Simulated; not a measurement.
Species: AlCl3, charge 0, singlet. AlCl3 (SMILES [Cl][Al]([Cl])[Cl]).
B3LYP-D3(BJ)/def2-TZVP minimum from the program:
```
Al
Cl 1 2.0764
Cl 1 2.0764 2 120.00
Cl 1 2.0764 2 120.00 3 -180.00
```

Total energies in hartree. Radicals and triplets start from unrestricted determinants; spin-orbit coupling is neglected. Correlated methods leave the cores frozen. No relativity. Where a partner has so few electrons that a lower coupled-cluster level is exact, that level stands in.

```csv
species,HF/cc-pV(T+d)Z,CCSD(T)/cc-pV(T+d)Z,HF/cc-pV(Q+d)Z,CCSD(T)/cc-pV(Q+d)Z,CCSD(T)/cc-pV(D+d)Z,CCSDT(Q)/cc-pV(D+d)Z
1: AlCl3 (SMILES [Cl][Al]([Cl])[Cl]),-1620.72367,-1621.42721,-1620.73709,-1621.50738,-1621.17780,-1621.17984
2: Al (doublet),-241.87908,-241.93131,-241.88044,-241.93374,-241.92191,-241.92229
3: Cl (doublet),-459.48556,-459.67356,-459.48916,-459.69449,-459.60403,-459.60445
```

**Question.** Work out the enthalpy of formation at 298 K (by atomisation, with harmonic B3LYP-D3(BJ) thermal terms and the atoms' measured values of the G2/97 table; no spin-orbit terms) in kcal/mol: take Hartree-Fock from cc-pV(Q+d)Z, extrapolate the CCSD(T) correlation energy as X^-3 (X = 3, 4), and add CCSDT(Q) - CCSD(T) in cc-pV(D+d)Z. The further terms named in the bracket sum to +0.26543 hartree. 1 hartree = 627.51 kcal/mol.

**Answer.** 
Species 1: correlation (64·(-0.77029) - 27·(-0.70354))/37 = -0.81900; step -0.00204; E1 = -1620.73709 + (-0.81900) + (-0.00204) = -1621.55813
Species 2: correlation (64·(-0.05330) - 27·(-0.05223))/37 = -0.05408; step -0.00038; E2 = -241.88044 + (-0.05408) + (-0.00038) = -241.93490
Species 3: correlation (64·(-0.20533) - 27·(-0.18800))/37 = -0.21798; step -0.00042; E3 = -459.48916 + (-0.21798) + (-0.00042) = -459.70756
+1·E1 -1·E2 -3·E3 +0.26543 = -0.23512 hartree = -147.5 kcal/mol. Measured: -139.7 kcal/mol, -584.5 kJ/mol (G2/97 table in ASE (Curtiss et al.)); atomic spin-orbit terms, which the calculations lack, would raise the computed values. The composite differs from it by -7.8 kcal/mol; core, relativistic and spin-orbit terms are not in it. AlCl3 is a closed-shell molecule with no other conformer, so the rest of the gap may also come from the measured values for AlCl3 or for the atoms, which were not checked at their source.
